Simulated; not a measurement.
# CH₂P (doublet): correlated methods under varied settings at a displaced geometry (v2), part 2 of 2

Gaussian basis; the settings change from run to run. The steps go on from the part before.

## Step 9: CCSDT on UHF/def2-SVP

File in.yaml:

```yaml
crystal:
  periodic: [false, false, false]
  atoms:
    - {symbol: C, position_ang: [0.115575, -0.180852, 1.114825]}
    - {symbol: P, position_ang: [-0.049299, 0.103603, -0.469839]}
    - {symbol: H, position_ang: [0.027321, 0.316448, 2.064662]}
    - {symbol: H, position_ang: [0.110430, -1.345108, -0.910977]}
basis:
  gaussian: {orbitals: def2-SVP}
magnetization: {spin_polarized: true, initial_magnetization: 1}
hamiltonian: {pseudopotentials: {relativity: none}}
correlation: {method: ccsdt, electrons: valence}
```

Command:

```sh
dft run in.yaml --threads 1 --pin off --events-out ev --progress --plain --max-ram 2393MiB
```

The log of the run:

```text
Functional definition: HF
  name "HF"
  cite "Fock, Z. Phys. 61, 126 (1930) doi:10.1007/BF01340294"
  parent pbe
  exchange = exact_x
  correlation = 0
727 factors; integrals over basis functions are off by at most 1.7e-7 eV
mean field evaluation 1: about -10325.6844 eV, gradient 1.3e1 eV
mean field evaluation 2: about -10325.6856 eV, gradient 1.3e1 eV
mean field evaluation 4: about -10327.2246 eV, gradient 2.6e0 eV
mean field evaluation 8: about -10327.4867 eV, gradient 8.4e-1 eV
mean field evaluation 16: about -10327.6902 eV, gradient 2.1e-4 eV
mean field evaluation 32: about -10327.1670 eV, gradient 1.1e0 eV
mean field evaluation 64: about -10327.2172 eV, gradient 1.9e0 eV
mean field evaluation 96: about -10324.7971 eV, gradient 1.2e-4 eV
mean field evaluation 128: about -10326.2572 eV, gradient 5.2e0 eV
mean field evaluation 160: about -10324.7849 eV, gradient 9.3e-4 eV
mean field evaluation 192: about -10324.5429 eV, gradient 1.8e0 eV
mean field -10327.69021185 eV, -379.5356149255 hartree, gradient 1.8e-6 eV, S^2 1.177152; 7 other end points of the search recorded, 0 dependent functions left out
determinant -10327.69021185 eV, -379.5356149255 hartree, with singles and doubles -10334.43804401 eV, -379.7835931836 hartree
determinant -10324.79711982 eV, -379.4292957547 hartree, with singles and doubles -10331.38263687 eV, -379.6713090424 hartree
determinant -10324.78487275 eV, -379.4288456830 hartree, with singles and doubles -10330.88050670 eV, -379.6528560988 hartree
determinant -10324.60615824 eV, -379.4222780459 hartree, with singles and doubles -10331.49099408 eV, -379.6752910964 hartree
6 core orbitals not correlated: weight in the atoms' cores, before any rotation towards them, 1.000 or more for the frozen orbitals, at most 0.000 for the correlated occupied ones
reference -10327.69021185 eV, -379.5356149255 hartree; 6, 5 occupied and 30, 31 virtual orbitals, 727 factors
second order -5.49103702 eV of doubles, -0.00000000 eV of singles
cycle   1  -6.11734078 eV  change   -6.3e-1 eV  update   1.0e-1
cycle   2  -6.61459712 eV  change   -5.0e-1 eV  update   5.6e-2
cycle   3  -6.92729147 eV  change   -3.1e-1 eV  update   4.8e-2
cycle   4  -7.00501855 eV  change   -7.8e-2 eV  update   3.2e-2
cycle   5  -7.07538359 eV  change   -7.0e-2 eV  update   1.7e-2
cycle   6  -7.09819631 eV  change   -2.3e-2 eV  update   8.1e-3
cycle   7  -7.09601852 eV  change    2.2e-3 eV  update   4.0e-3
cycle   8  -7.10195948 eV  change   -5.9e-3 eV  update   2.9e-3
cycle   9  -7.10401052 eV  change   -2.1e-3 eV  update   1.8e-3
cycle  10  -7.10278237 eV  change    1.2e-3 eV  update   1.0e-3
cycle  11  -7.10435920 eV  change   -1.6e-3 eV  update   4.5e-4
cycle  12  -7.10479199 eV  change   -4.3e-4 eV  update   2.2e-4
cycle  13  -7.10487274 eV  change   -8.1e-5 eV  update   1.1e-4
cycle  14  -7.10494838 eV  change   -7.6e-5 eV  update   6.6e-5
cycle  15  -7.10487787 eV  change    7.1e-5 eV  update   3.5e-5
cycle  16  -7.10489466 eV  change   -1.7e-5 eV  update   1.6e-5
cycle  17  -7.10489704 eV  change   -2.4e-6 eV  update   9.4e-6
cycle  18  -7.10489214 eV  change    4.9e-6 eV  update   4.8e-6
cycle  19  -7.10488827 eV  change    3.9e-6 eV  update   2.5e-6
cycle  20  -7.10488273 eV  change    5.5e-6 eV  update   1.3e-6
cycle  21  -7.10488050 eV  change    2.2e-6 eV  update   7.4e-7
cycle  22  -7.10488051 eV  change   -7.4e-9 eV  update   5.0e-7
cycle  23  -7.10488106 eV  change   -5.6e-7 eV  update   3.4e-7
Total energy: -10334.79509291 eV, -379.7967144886 hartree
```

Run time: 27 s. Hardware: 1 thread of Arm Neoverse V1, shared host; peak memory 0.25 GiB.

From the report: ⟨S²⟩ of the determinant 1.177 (pure doublet: 0.75); correlation -7.1049 eV; T1 0.074; largest double amplitude 0.19.

## Step 10: CCSDT on ROHF/cc-pVDZ

File in.yaml:

```yaml
crystal:
  periodic: [false, false, false]
  atoms:
    - {symbol: C, position_ang: [0.115575, -0.180852, 1.114825]}
    - {symbol: P, position_ang: [-0.049299, 0.103603, -0.469839]}
    - {symbol: H, position_ang: [0.027321, 0.316448, 2.064662]}
    - {symbol: H, position_ang: [0.110430, -1.345108, -0.910977]}
basis:
  gaussian: {orbitals: cc-pVDZ}
magnetization: {spin_polarized: false, initial_magnetization: 1}
correlation: {method: ccsdt, electrons: outside_noble_gas}
```

Same command.

The log of the run:

```text
Functional definition: HF
  name "HF"
  cite "Fock, Z. Phys. 61, 126 (1930) doi:10.1007/BF01340294"
  parent pbe
  exchange = exact_x
  correlation = 0
787 factors; integrals over basis functions are off by at most 2.1e-7 eV
mean field evaluation 1: about -10329.6261 eV, gradient 1.6e1 eV
mean field evaluation 2: about -10329.6298 eV, gradient 1.6e1 eV
mean field evaluation 4: about -10330.9696 eV, gradient 2.6e0 eV
mean field evaluation 8: about -10331.1174 eV, gradient 3.5e-3 eV
mean field evaluation 16: about -10331.1123 eV, gradient 3.0e-1 eV
mean field evaluation 32: about -10329.6651 eV, gradient 6.9e0 eV
mean field evaluation 64: about -10322.9266 eV, gradient 1.8e-1 eV
mean field evaluation 96: about -10328.5788 eV, gradient 4.9e-2 eV
mean field evaluation 128: about -10325.7277 eV, gradient 8.3e-1 eV
mean field evaluation 160: about -10328.5788 eV, gradient 1.5e-2 eV
mean field -10331.11738044 eV, -379.6615610484 hartree, gradient 3.1e-6 eV, S^2 0.750000; 6 other end points of the search recorded, 0 dependent functions left out
mean field evaluation 192: about -10331.0821 eV, gradient 2.6e0 eV
determinant -10331.11738044 eV, -379.6615610484 hartree, with singles and doubles -10338.36857413 eV, -379.9280375015 hartree
determinant -10328.57881518 eV, -379.5682704957 hartree, with singles and doubles -10335.33370161 eV, -379.8165079934 hartree
determinant -10328.31648879 eV, -379.5586301786 hartree, with singles and doubles -10335.60055285 eV, -379.8263145956 hartree
6 core orbitals not correlated: weight in the atoms' cores, before any rotation towards them, 1.000 or more for the frozen orbitals, at most 0.000 for the correlated occupied ones
reference -10331.11738044 eV, -379.6615610484 hartree; 6, 5 occupied and 30, 31 virtual orbitals, 787 factors
second order -6.25328136 eV of doubles, -0.07175777 eV of singles
cycle   1  -6.84175816 eV  change   -5.1e-1 eV  update   1.0e-1
cycle   2  -7.29268756 eV  change   -4.5e-1 eV  update   5.0e-2
cycle   3  -7.59724312 eV  change   -3.0e-1 eV  update   3.3e-2
cycle   4  -7.57079686 eV  change    2.6e-2 eV  update   1.4e-2
cycle   5  -7.57876558 eV  change   -8.0e-3 eV  update   9.9e-3
cycle   6  -7.59039252 eV  change   -1.2e-2 eV  update   4.3e-3
cycle   7  -7.58968257 eV  change    7.1e-4 eV  update   2.4e-3
cycle   8  -7.59047032 eV  change   -7.9e-4 eV  update   1.5e-3
cycle   9  -7.59180530 eV  change   -1.3e-3 eV  update   8.5e-4
cycle  10  -7.59119384 eV  change    6.1e-4 eV  update   5.3e-4
cycle  11  -7.59195408 eV  change   -7.6e-4 eV  update   3.0e-4
cycle  12  -7.59201101 eV  change   -5.7e-5 eV  update   1.5e-4
cycle  13  -7.59211982 eV  change   -1.1e-4 eV  update   9.4e-5
cycle  14  -7.59214463 eV  change   -2.5e-5 eV  update   5.4e-5
cycle  15  -7.59215051 eV  change   -5.9e-6 eV  update   3.1e-5
cycle  16  -7.59214201 eV  change    8.5e-6 eV  update   1.5e-5
cycle  17  -7.59214200 eV  change    9.4e-9 eV  update   6.4e-6
cycle  18  -7.59214133 eV  change    6.6e-7 eV  update   3.3e-6
cycle  19  -7.59214074 eV  change    5.9e-7 eV  update   1.7e-6
cycle  20  -7.59214040 eV  change    3.5e-7 eV  update   1.0e-6
Total energy: -10338.70952084 eV, -379.9405670618 hartree
```

Wall time 23 s (1 thread of Arm Neoverse V1, shared host); peak memory 0.25 GiB.

From the report: correlation -7.5921 eV; T1 0.036; largest double amplitude 0.17.

## Step 11: All runs side by side

Where basis and cores are those of an earlier RCCSDT(Q)/cc-pVDZ run (-10338.7325 eV), and the state is the same kind, the miss against it is given. † marks a result that the program doubts.

```csv
level,correlated,functions,energy (eV),from RCCSDT(Q) (meV),time
"NEVPT2(9,5)/6-31G* †",outside noble gas,38,-10335.6673,,1 s
"NEVPT2(3,4)/def2-SVP",outside noble gas,42,-10333.6112,,0.93 s
CCSD(T) on ROHF/6-31G*,valence,38,-10337.4835,,2.4 s
"CASSCF(3,7)/def2-mTZVP",,47,-10332.3883,,2.3 s
BCCD on UHF/6-31++G**,outside noble gas,54,-10337.7460,,5.5 s
HF/cc-pVDZ,,42,-10331.1173,7615.1,0.27 s
BCCD on UHF/cc-pVDZ,all,42,-10338.5809,,7 s
CCSDT on UHF/def2-SVP,valence,42,-10334.7951,,27 s
CCSDT on ROHF/cc-pVDZ,outside noble gas,42,-10338.7095,22.9,23 s
```

## Step 12: Outcome

The summary covers parts 1 to 2.

| quantity | value |
| --- | --- |
| runs | 9 |
| quickest | HF/cc-pVDZ, 0.27 s |
| slowest | CCSDT on UHF/def2-SVP, 27 s |

Total energies in different bases, with other cores or another treatment of relativity can't be set against each other. CCSDT on UHF/def2-SVP took 100 times as long as HF/cc-pVDZ; the jobs differ in more than the method. Hartree-Fock, CASSCF and CASCI lack dynamic correlation by design.
